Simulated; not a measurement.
**BeBH3 (singlet): wB97X-V, wB97M-V over a scan of the distance Be2–H5, 6-31G**

How well do these functionals follow the top wave-function level for BeBH3 (singlet) over a scan of the distance Be2–H5?

Program: an electronic-structure code, Gaussian basis. Level of theory: 6-31G, all electrons in the functionals. These are calculated values, not measurements.

The runs, in order: wB97X-V, wB97M-V, at 1.048 Å; 1.185 Å; 1.341 Å; 1.449 Å; 1.654 Å; 1.892 Å; 2.172 Å; 2.538 Å; 2.953 Å; 3.696 Å; 4.462 Å.

38 further runs of the same task are left out: 22 for a known fault of the program, 13 that didn't finish, 3 set aside as unsound or not needed. Runs told in other sessions of the task aren't counted.

## 1. The system

The geometry derives from a PBE0/def2-TZVP stationary point (not a proven minimum). One bond is set to the value named and the two fragments are kept rigid.

5 atoms, charge 0, spin multiplicity 1.

Atoms are counted from 1 here; the program's logs count them from 0.

Bond lengths: B1–Be2 1.873 Å, B1–H3 1.202 Å, B1–H4 1.202 Å, Be2–H5 1.341 Å. Angles: Be2–B1–H3 123.4°, Be2–B1–H4 123.4°, H3–B1–H4 113.2°, B1–Be2–H5 180.0°.

No dispersion term is added; wB97X-V, wB97M-V hold VV10 nonlocal correlation.

The geometry shown and the zero of energy belong to the point 1.341 Å. The yardstick, FCI, and other wave-function levels (R restricted, U unrestricted, valence and pair active spaces) come from earlier runs.

## 2. wB97X-V, 1.048 Å

in.yaml reads:

```yaml
crystal:
  periodic: [false, false, false]
  atoms:
    - {symbol: B, position_ang: [0.000000, 0.000000, 0.809358]}
    - {symbol: Be, position_ang: [0.000000, 0.000000, -1.063803]}
    - {symbol: H, position_ang: [0.000000, 1.003181, 1.471214]}
    - {symbol: H, position_ang: [0.000000, -1.003180, 1.471214]}
    - {symbol: H, position_ang: [0.000000, 0.000000, -2.111803]}
basis:
  gaussian: {orbitals: 6-31G}
hamiltonian: {xc: {name: wB97X-V}}
```

Run with:

```
dft run in.yaml --threads 1 --pin off --events-out ev --progress --plain --max-ram 2393MiB
```

The log of the run, shortened:

```text
Functional definition: wB97X-V
  name "wB97X-V"
  cite "Mardirossian & Head-Gordon, Phys. Chem. Chem. Phys. 16, 9904 (2014) doi:10.1039/C3CP54374A"
  cite "Becke, J. Chem. Phys. 107, 8554 (1997) doi:10.1063/1.475007"
  cite "Vydrov & Van Voorhis, J. Chem. Phys. 133, 244103 (2010) doi:10.1063/1.3521275"
[...]
      + integral(e_c_pw_opposite_spin*poly(b97_u_opposite, cos0, cos1)) + vv10(b, c)
347 factors; integrals over basis functions are off by at most 2.5e-4 eV
124 factors; integrals over basis functions are off by at most 3.8e-5 eV
[...]
mean field -1122.71300815 eV, -41.2589420474 hartree, gradient 3.5e-5 eV, S^2 0.000000; 0 other end points of the search recorded, 0 dependent functions left out
reference -1122.71300673 eV, -41.2589419952 hartree; 6, 6 occupied and 18, 18 virtual orbitals, 347 factors
Total energy: -1122.71300673 eV, -41.2589419952 hartree
```

Run time: 0.87 s. Hardware: 1 thread of AMD EPYC 9B14, shared host.

## 3. wB97X-V, 1.185 Å

in.yaml reads:

```yaml
crystal:
  periodic: [false, false, false]
  atoms:
    - {symbol: B, position_ang: [0.000000, 0.000000, 0.815402]}
    - {symbol: Be, position_ang: [0.000000, 0.000000, -1.057759]}
    - {symbol: H, position_ang: [0.000000, 1.003181, 1.477258]}
    - {symbol: H, position_ang: [0.000000, -1.003180, 1.477258]}
    - {symbol: H, position_ang: [0.000000, 0.000000, -2.242759]}
basis:
  gaussian: {orbitals: 6-31G}
hamiltonian: {xc: {name: wB97X-V}}
```

The command is unchanged.

The log of the run, shortened:

```text
Functional definition: wB97X-V
  name "wB97X-V"
  cite "Mardirossian & Head-Gordon, Phys. Chem. Chem. Phys. 16, 9904 (2014) doi:10.1039/C3CP54374A"
  cite "Becke, J. Chem. Phys. 107, 8554 (1997) doi:10.1063/1.475007"
  cite "Vydrov & Van Voorhis, J. Chem. Phys. 133, 244103 (2010) doi:10.1063/1.3521275"
[...]
      + integral(e_c_pw_opposite_spin*poly(b97_u_opposite, cos0, cos1)) + vv10(b, c)
347 factors; integrals over basis functions are off by at most 2.5e-4 eV
124 factors; integrals over basis functions are off by at most 3.8e-5 eV
[...]
mean field -1123.49696283 eV, -41.2877518505 hartree, gradient 3.5e-5 eV, S^2 0.000000; 0 other end points of the search recorded, 0 dependent functions left out
reference -1123.49696143 eV, -41.2877517989 hartree; 6, 6 occupied and 18, 18 virtual orbitals, 347 factors
Total energy: -1123.49696143 eV, -41.2877517989 hartree
```

Wall time 0.87 s (1 thread of AMD EPYC 9B14, shared host).

## 4. wB97X-V, 1.341 Å

in.yaml reads:

```yaml
crystal:
  periodic: [false, false, false]
  atoms:
    - {symbol: B, position_ang: [0.000000, 0.000000, 0.822294]}
    - {symbol: Be, position_ang: [0.000000, 0.000000, -1.050867]}
    - {symbol: H, position_ang: [0.000000, 1.003181, 1.484150]}
    - {symbol: H, position_ang: [0.000000, -1.003180, 1.484150]}
    - {symbol: H, position_ang: [0.000000, 0.000000, -2.392096]}
basis:
  gaussian: {orbitals: 6-31G}
hamiltonian: {xc: {name: wB97X-V}}
```

Same command.

The log of the run, shortened:

```text
Functional definition: wB97X-V
  name "wB97X-V"
  cite "Mardirossian & Head-Gordon, Phys. Chem. Chem. Phys. 16, 9904 (2014) doi:10.1039/C3CP54374A"
  cite "Becke, J. Chem. Phys. 107, 8554 (1997) doi:10.1063/1.475007"
  cite "Vydrov & Van Voorhis, J. Chem. Phys. 133, 244103 (2010) doi:10.1063/1.3521275"
[...]
      + integral(e_c_pw_opposite_spin*poly(b97_u_opposite, cos0, cos1)) + vv10(b, c)
347 factors; integrals over basis functions are off by at most 2.5e-4 eV
124 factors; integrals over basis functions are off by at most 4.0e-5 eV
[...]
mean field -1123.73512343 eV, -41.2965040911 hartree, gradient 3.7e-5 eV, S^2 0.000000; 0 other end points of the search recorded, 0 dependent functions left out
reference -1123.73512204 eV, -41.2965040400 hartree; 6, 6 occupied and 18, 18 virtual orbitals, 347 factors
Total energy: -1123.73512204 eV, -41.2965040400 hartree
```

It took 0.87 s on 1 thread of AMD EPYC 9B14, shared host.

## 5. wB97X-V, 1.449 Å

in.yaml reads:

```yaml
crystal:
  periodic: [false, false, false]
  atoms:
    - {symbol: B, position_ang: [0.000000, 0.000000, 0.827049]}
    - {symbol: Be, position_ang: [0.000000, 0.000000, -1.046112]}
    - {symbol: H, position_ang: [0.000000, 1.003181, 1.488905]}
    - {symbol: H, position_ang: [0.000000, -1.003180, 1.488905]}
    - {symbol: H, position_ang: [0.000000, 0.000000, -2.495112]}
basis:
  gaussian: {orbitals: 6-31G}
hamiltonian: {xc: {name: wB97X-V}}
```

The command is unchanged.

The log of the run, shortened:

```text
Functional definition: wB97X-V
  name "wB97X-V"
  cite "Mardirossian & Head-Gordon, Phys. Chem. Chem. Phys. 16, 9904 (2014) doi:10.1039/C3CP54374A"
  cite "Becke, J. Chem. Phys. 107, 8554 (1997) doi:10.1063/1.475007"
  cite "Vydrov & Van Voorhis, J. Chem. Phys. 133, 244103 (2010) doi:10.1063/1.3521275"
[...]
      + integral(e_c_pw_opposite_spin*poly(b97_u_opposite, cos0, cos1)) + vv10(b, c)
347 factors; integrals over basis functions are off by at most 2.5e-4 eV
124 factors; integrals over basis functions are off by at most 4.0e-5 eV
[...]
mean field -1123.66449367 eV, -41.2939084952 hartree, gradient 4.1e-5 eV, S^2 0.000000; 0 other end points of the search recorded, 0 dependent functions left out
reference -1123.66449228 eV, -41.2939084443 hartree; 6, 6 occupied and 18, 18 virtual orbitals, 347 factors
Total energy: -1123.66449228 eV, -41.2939084443 hartree
```

Run time: 0.87 s. Hardware: 1 thread of AMD EPYC 9B14, shared host.

From 1.341 Å: +6.8 kJ/mol.

## 6. wB97X-V, 1.654 Å

in.yaml reads:

```yaml
crystal:
  periodic: [false, false, false]
  atoms:
    - {symbol: B, position_ang: [0.000000, 0.000000, 0.836093]}
    - {symbol: Be, position_ang: [0.000000, 0.000000, -1.037068]}
    - {symbol: H, position_ang: [0.000000, 1.003181, 1.497949]}
    - {symbol: H, position_ang: [0.000000, -1.003180, 1.497949]}
    - {symbol: H, position_ang: [0.000000, 0.000000, -2.691068]}
basis:
  gaussian: {orbitals: 6-31G}
hamiltonian: {xc: {name: wB97X-V}}
```

Launched as before.

The log of the run, shortened:

```text
Functional definition: wB97X-V
  name "wB97X-V"
  cite "Mardirossian & Head-Gordon, Phys. Chem. Chem. Phys. 16, 9904 (2014) doi:10.1039/C3CP54374A"
  cite "Becke, J. Chem. Phys. 107, 8554 (1997) doi:10.1063/1.475007"
  cite "Vydrov & Van Voorhis, J. Chem. Phys. 133, 244103 (2010) doi:10.1063/1.3521275"
[...]
      + integral(e_c_pw_opposite_spin*poly(b97_u_opposite, cos0, cos1)) + vv10(b, c)
347 factors; integrals over basis functions are off by at most 2.5e-4 eV
124 factors; integrals over basis functions are off by at most 3.8e-5 eV
[...]
mean field -1123.25334295 eV, -41.2787989850 hartree, gradient 6.6e-6 eV, S^2 0.000000; 0 other end points of the search recorded, 0 dependent functions left out
reference -1123.25334157 eV, -41.2787989343 hartree; 6, 6 occupied and 18, 18 virtual orbitals, 347 factors
Total energy: -1123.25334157 eV, -41.2787989343 hartree
```

Wall time 0.96 s (1 thread of AMD EPYC 9B14, shared host).

From 1.341 Å: +46.5 kJ/mol.

## 7. wB97X-V, 1.892 Å

in.yaml reads:

```yaml
crystal:
  periodic: [false, false, false]
  atoms:
    - {symbol: B, position_ang: [0.000000, 0.000000, 0.846593]}
    - {symbol: Be, position_ang: [0.000000, 0.000000, -1.026568]}
    - {symbol: H, position_ang: [0.000000, 1.003181, 1.508449]}
    - {symbol: H, position_ang: [0.000000, -1.003180, 1.508449]}
    - {symbol: H, position_ang: [0.000000, 0.000000, -2.918568]}
basis:
  gaussian: {orbitals: 6-31G}
hamiltonian: {xc: {name: wB97X-V}}
```

The command is unchanged.

The log of the run, shortened:

```text
Functional definition: wB97X-V
  name "wB97X-V"
  cite "Mardirossian & Head-Gordon, Phys. Chem. Chem. Phys. 16, 9904 (2014) doi:10.1039/C3CP54374A"
  cite "Becke, J. Chem. Phys. 107, 8554 (1997) doi:10.1063/1.475007"
  cite "Vydrov & Van Voorhis, J. Chem. Phys. 133, 244103 (2010) doi:10.1063/1.3521275"
[...]
      + integral(e_c_pw_opposite_spin*poly(b97_u_opposite, cos0, cos1)) + vv10(b, c)
347 factors; integrals over basis functions are off by at most 2.5e-4 eV
124 factors; integrals over basis functions are off by at most 3.9e-5 eV
[...]
mean field -1122.57413552 eV, -41.2538385725 hartree, gradient 1.5e-5 eV, S^2 0.000000; 0 other end points of the search recorded, 0 dependent functions left out
reference -1122.57413415 eV, -41.2538385218 hartree; 6, 6 occupied and 18, 18 virtual orbitals, 347 factors
Total energy: -1122.57413415 eV, -41.2538385218 hartree
```

It took 0.87 s on 1 thread of AMD EPYC 9B14, shared host.

From 1.341 Å: +112.0 kJ/mol.

## 8. wB97X-V, 2.172 Å

in.yaml reads:

```yaml
crystal:
  periodic: [false, false, false]
  atoms:
    - {symbol: B, position_ang: [0.000000, 0.000000, 0.858945]}
    - {symbol: Be, position_ang: [0.000000, 0.000000, -1.014216]}
    - {symbol: H, position_ang: [0.000000, 1.003181, 1.520801]}
    - {symbol: H, position_ang: [0.000000, -1.003180, 1.520801]}
    - {symbol: H, position_ang: [0.000000, 0.000000, -3.186216]}
basis:
  gaussian: {orbitals: 6-31G}
magnetization: {spin_polarized: true, initial_magnetization: 0}
hamiltonian: {xc: {name: wB97X-V}}
```

Same command.

The log of the run, shortened:

```text
Functional definition: wB97X-V
  name "wB97X-V"
  cite "Mardirossian & Head-Gordon, Phys. Chem. Chem. Phys. 16, 9904 (2014) doi:10.1039/C3CP54374A"
  cite "Becke, J. Chem. Phys. 107, 8554 (1997) doi:10.1063/1.475007"
  cite "Vydrov & Van Voorhis, J. Chem. Phys. 133, 244103 (2010) doi:10.1063/1.3521275"
[...]
      + integral(e_c_pw_opposite_spin*poly(b97_u_opposite, cos0, cos1)) + vv10(b, c)
347 factors; integrals over basis functions are off by at most 2.5e-4 eV
124 factors; integrals over basis functions are off by at most 3.8e-5 eV
[...]
mean field -1121.71308265 eV, -41.2221954630 hartree, gradient 1.3e-5 eV, S^2 0.000000; 0 other end points of the search recorded, 0 dependent functions left out
reference -1121.71308127 eV, -41.2221954121 hartree; 6, 6 occupied and 18, 18 virtual orbitals, 347 factors
Total energy: -1121.71308127 eV, -41.2221954121 hartree
```

Wall time 1.4 s (1 thread of AMD EPYC 9B14, shared host).

From the report: ⟨S²⟩ of the determinant 0.000 (pure singlet: 0.00).

From 1.341 Å: +195.1 kJ/mol.

## 9. wB97X-V, 2.538 Å

in.yaml reads:

```yaml
crystal:
  periodic: [false, false, false]
  atoms:
    - {symbol: B, position_ang: [0.000000, 0.000000, 0.875092]}
    - {symbol: Be, position_ang: [0.000000, 0.000000, -0.998069]}
    - {symbol: H, position_ang: [0.000000, 1.003181, 1.536948]}
    - {symbol: H, position_ang: [0.000000, -1.003180, 1.536948]}
    - {symbol: H, position_ang: [0.000000, 0.000000, -3.536069]}
basis:
  gaussian: {orbitals: 6-31G}
magnetization: {spin_polarized: true, initial_magnetization: 0}
hamiltonian: {xc: {name: wB97X-V}}
```

The command is unchanged.

The log of the run, shortened:

```text
Functional definition: wB97X-V
  name "wB97X-V"
  cite "Mardirossian & Head-Gordon, Phys. Chem. Chem. Phys. 16, 9904 (2014) doi:10.1039/C3CP54374A"
  cite "Becke, J. Chem. Phys. 107, 8554 (1997) doi:10.1063/1.475007"
  cite "Vydrov & Van Voorhis, J. Chem. Phys. 133, 244103 (2010) doi:10.1063/1.3521275"
[...]
      + integral(e_c_pw_opposite_spin*poly(b97_u_opposite, cos0, cos1)) + vv10(b, c)
347 factors; integrals over basis functions are off by at most 2.5e-4 eV
124 factors; integrals over basis functions are off by at most 3.8e-5 eV
[...]
mean field -1120.64869107 eV, -41.1830797940 hartree, gradient 4.0e-6 eV, S^2 0.015904; 3 other end points of the search recorded, 0 dependent functions left out
reference -1120.64868969 eV, -41.1830797433 hartree; 6, 6 occupied and 18, 18 virtual orbitals, 347 factors
Total energy: -1120.64868969 eV, -41.1830797433 hartree
```

Run time: 4 s. Hardware: 1 thread of AMD EPYC 9B14, shared host.

From the report: ⟨S²⟩ of the determinant 0.016 (pure singlet: 0.00).

From 1.341 Å: +297.8 kJ/mol.

## 10. wB97X-V, 2.953 Å

in.yaml reads:

```yaml
crystal:
  periodic: [false, false, false]
  atoms:
    - {symbol: B, position_ang: [0.000000, 0.000000, 0.893401]}
    - {symbol: Be, position_ang: [0.000000, 0.000000, -0.979760]}
    - {symbol: H, position_ang: [0.000000, 1.003181, 1.555257]}
    - {symbol: H, position_ang: [0.000000, -1.003180, 1.555257]}
    - {symbol: H, position_ang: [0.000000, 0.000000, -3.932760]}
basis:
  gaussian: {orbitals: 6-31G}
magnetization: {spin_polarized: true, initial_magnetization: 0}
hamiltonian: {xc: {name: wB97X-V}}
```

Same command.

The log of the run, shortened:

```text
Functional definition: wB97X-V
  name "wB97X-V"
  cite "Mardirossian & Head-Gordon, Phys. Chem. Chem. Phys. 16, 9904 (2014) doi:10.1039/C3CP54374A"
  cite "Becke, J. Chem. Phys. 107, 8554 (1997) doi:10.1063/1.475007"
  cite "Vydrov & Van Voorhis, J. Chem. Phys. 133, 244103 (2010) doi:10.1063/1.3521275"
[...]
      + integral(e_c_pw_opposite_spin*poly(b97_u_opposite, cos0, cos1)) + vv10(b, c)
347 factors; integrals over basis functions are off by at most 2.5e-4 eV
124 factors; integrals over basis functions are off by at most 4.1e-5 eV
[...]
mean field -1119.92375798 eV, -41.1564389943 hartree, gradient 3.2e-5 eV, S^2 0.634685; 3 other end points of the search recorded, 0 dependent functions left out
reference -1119.92375730 eV, -41.1564389692 hartree; 6, 6 occupied and 18, 18 virtual orbitals, 347 factors
Total energy: -1119.92375730 eV, -41.1564389692 hartree
```

It took 2.9 s on 1 thread of AMD EPYC 9B14, shared host.

From the report: ⟨S²⟩ of the determinant 0.635 (pure singlet: 0.00). The determinant of wB97X-V (⟨S²⟩ 0.63) is far from a pure spin state, so its energy mixes those of several spin states; that is harmless only where they are near-degenerate.

From 1.341 Å: +367.7 kJ/mol.

## 11. wB97X-V, 3.696 Å

in.yaml reads:

```yaml
crystal:
  periodic: [false, false, false]
  atoms:
    - {symbol: B, position_ang: [0.000000, 0.000000, 0.926180]}
    - {symbol: Be, position_ang: [0.000000, 0.000000, -0.946981]}
    - {symbol: H, position_ang: [0.000000, 1.003181, 1.588035]}
    - {symbol: H, position_ang: [0.000000, -1.003180, 1.588036]}
    - {symbol: H, position_ang: [0.000000, 0.000000, -4.642981]}
basis:
  gaussian: {orbitals: 6-31G}
magnetization: {spin_polarized: true, initial_magnetization: 0}
hamiltonian: {xc: {name: wB97X-V}}
```

Launched as before.

The log of the run, shortened:

```text
Functional definition: wB97X-V
  name "wB97X-V"
  cite "Mardirossian & Head-Gordon, Phys. Chem. Chem. Phys. 16, 9904 (2014) doi:10.1039/C3CP54374A"
  cite "Becke, J. Chem. Phys. 107, 8554 (1997) doi:10.1063/1.475007"
  cite "Vydrov & Van Voorhis, J. Chem. Phys. 133, 244103 (2010) doi:10.1063/1.3521275"
[...]
      + integral(e_c_pw_opposite_spin*poly(b97_u_opposite, cos0, cos1)) + vv10(b, c)
347 factors; integrals over basis functions are off by at most 2.8e-4 eV
124 factors; integrals over basis functions are off by at most 3.8e-5 eV
[...]
mean field -1119.57034941 eV, -41.1434514686 hartree, gradient 2.0e-5 eV, S^2 0.957513; 3 other end points of the search recorded, 0 dependent functions left out
reference -1119.57034920 eV, -41.1434514609 hartree; 6, 6 occupied and 18, 18 virtual orbitals, 347 factors
Total energy: -1119.57034920 eV, -41.1434514609 hartree
```

It took 3 s on 1 thread of AMD EPYC 9B14, shared host.

From the report: ⟨S²⟩ of the determinant 0.958 (pure singlet: 0.00). The determinant of wB97X-V (⟨S²⟩ 0.96) is far from a pure spin state, so its energy mixes those of several spin states; that is harmless only where they are near-degenerate.

From 1.341 Å: +401.8 kJ/mol.

## 12. wB97X-V, 4.462 Å

in.yaml reads:

```yaml
crystal:
  periodic: [false, false, false]
  atoms:
    - {symbol: B, position_ang: [0.000000, 0.000000, 0.959973]}
    - {symbol: Be, position_ang: [0.000000, 0.000000, -0.913188]}
    - {symbol: H, position_ang: [0.000000, 1.003181, 1.621829]}
    - {symbol: H, position_ang: [0.000000, -1.003180, 1.621829]}
    - {symbol: H, position_ang: [0.000000, 0.000000, -5.375188]}
basis:
  gaussian: {orbitals: 6-31G}
magnetization: {spin_polarized: true, initial_magnetization: 0}
hamiltonian: {xc: {name: wB97X-V}}
```

Launched as before.

The log of the run, shortened:

```text
Functional definition: wB97X-V
  name "wB97X-V"
  cite "Mardirossian & Head-Gordon, Phys. Chem. Chem. Phys. 16, 9904 (2014) doi:10.1039/C3CP54374A"
  cite "Becke, J. Chem. Phys. 107, 8554 (1997) doi:10.1063/1.475007"
  cite "Vydrov & Van Voorhis, J. Chem. Phys. 133, 244103 (2010) doi:10.1063/1.3521275"
[...]
      + integral(e_c_pw_opposite_spin*poly(b97_u_opposite, cos0, cos1)) + vv10(b, c)
347 factors; integrals over basis functions are off by at most 3.1e-4 eV
124 factors; integrals over basis functions are off by at most 3.8e-5 eV
[...]
mean field -1119.52427309 eV, -41.1417581954 hartree, gradient 3.3e-5 eV, S^2 0.997419; 3 other end points of the search recorded, 0 dependent functions left out
reference -1119.52427317 eV, -41.1417581984 hartree; 6, 6 occupied and 18, 18 virtual orbitals, 347 factors
Total energy: -1119.52427317 eV, -41.1417581984 hartree
```

Run time: 2.9 s. Hardware: 1 thread of AMD EPYC 9B14, shared host.

From the report: ⟨S²⟩ of the determinant 0.997 (pure singlet: 0.00). The determinant of wB97X-V (⟨S²⟩ 1.00) is far from a pure spin state, so its energy mixes those of several spin states; that is harmless only where they are near-degenerate.

From 1.341 Å: +406.3 kJ/mol.

## 13. wB97M-V, 1.048 Å

in.yaml reads:

```yaml
crystal:
  periodic: [false, false, false]
  atoms:
    - {symbol: B, position_ang: [0.000000, 0.000000, 0.809358]}
    - {symbol: Be, position_ang: [0.000000, 0.000000, -1.063803]}
    - {symbol: H, position_ang: [0.000000, 1.003181, 1.471214]}
    - {symbol: H, position_ang: [0.000000, -1.003180, 1.471214]}
    - {symbol: H, position_ang: [0.000000, 0.000000, -2.111803]}
basis:
  gaussian: {orbitals: 6-31G}
hamiltonian: {xc: {name: wB97M-V}}
output: {forces: true, orbitals: {seedname: orbitals}}
```

Launched as before.

The log of the run, shortened:

```text
Functional definition: wB97M-V
  name "wB97M-V"
  cite "Mardirossian & Head-Gordon, J. Chem. Phys. 144, 214110 (2016) doi:10.1063/1.4952647"
  cite "Becke, J. Chem. Phys. 107, 8554 (1997) doi:10.1063/1.475007"
  cite "Vydrov & Van Voorhis, J. Chem. Phys. 133, 244103 (2010) doi:10.1063/1.3521275"
  # Of w^i u^j: cxij and so on, Table III.
[...]
  gx(w, u) = 1 - cx + cx01*u + cx10*w
[...]
Atom 1 at     0.000000     0.000000    -1.063803 Å, force     0.000000    -0.000000     8.487548 eV/Å
Atom 2 at     0.000000     1.003181     1.471214 Å, force     0.000000    -0.010467     0.004396 eV/Å
Atom 3 at     0.000000    -1.003180     1.471214 Å, force     0.000000     0.010467     0.004396 eV/Å
Atom 4 at     0.000000     0.000000    -2.111803 Å, force     0.000000     0.000000    -8.347482 eV/Å
Dipole moment:    -0.000000    -0.000000    -0.033593 e Å
```

Run time: 1.1 s. Hardware: 1 thread of AMD EPYC 9B14, shared host.

## 14. wB97M-V, 1.185 Å

in.yaml reads:

```yaml
crystal:
  periodic: [false, false, false]
  atoms:
    - {symbol: B, position_ang: [0.000000, 0.000000, 0.815402]}
    - {symbol: Be, position_ang: [0.000000, 0.000000, -1.057759]}
    - {symbol: H, position_ang: [0.000000, 1.003181, 1.477258]}
    - {symbol: H, position_ang: [0.000000, -1.003180, 1.477258]}
    - {symbol: H, position_ang: [0.000000, 0.000000, -2.242759]}
basis:
  gaussian: {orbitals: 6-31G}
hamiltonian: {xc: {name: wB97M-V}}
output: {forces: true, orbitals: {seedname: orbitals}}
```

Same command.

The log of the run, shortened:

```text
Functional definition: wB97M-V
  name "wB97M-V"
  cite "Mardirossian & Head-Gordon, J. Chem. Phys. 144, 214110 (2016) doi:10.1063/1.4952647"
  cite "Becke, J. Chem. Phys. 107, 8554 (1997) doi:10.1063/1.475007"
  cite "Vydrov & Van Voorhis, J. Chem. Phys. 133, 244103 (2010) doi:10.1063/1.3521275"
  # Of w^i u^j: cxij and so on, Table III.
[...]
  gx(w, u) = 1 - cx + cx01*u + cx10*w
[...]
Atom 1 at     0.000000     0.000000    -1.057759 Å, force    -0.000000    -0.000000     3.252283 eV/Å
Atom 2 at     0.000000     1.003181     1.477258 Å, force    -0.000000    -0.013487    -0.007434 eV/Å
Atom 3 at     0.000000    -1.003180     1.477258 Å, force    -0.000000     0.013487    -0.007434 eV/Å
Atom 4 at     0.000000     0.000000    -2.242759 Å, force    -0.000000     0.000000    -3.146015 eV/Å
Dipole moment:    -0.000000    -0.000000     0.005737 e Å
```

It took 1.1 s on 1 thread of AMD EPYC 9B14, shared host.

(Part 1 of 2 ends here.)
